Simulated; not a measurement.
CaF₂ (fluorite, Fm-3m) is relaxed with LDA in a plane-wave PAW code. What lattice parameters of the conventional cell result?

a = 5.326 Å.

Is it a metal or does it have a gap at this level?

A gap of 7.38 eV, indirect.

Measured, for comparison: gap (eV) 11.80 [indirect; temperature not stated; as given in E. Cadelano, G. Cappellini, The European Physical Journal B (2011), arXiv:1107.5962] against 7.38; a (Å) 5.466 [temperature not stated; as given in M. Råsander, M. A. Moram, The Journal of Chemical Physics (2015), arXiv:1505.02379] against 5.326. The calculation is for a static lattice.

The LDA relaxation kept the symmetry of its start.

Potentials: the later of the program's two PAW sets.
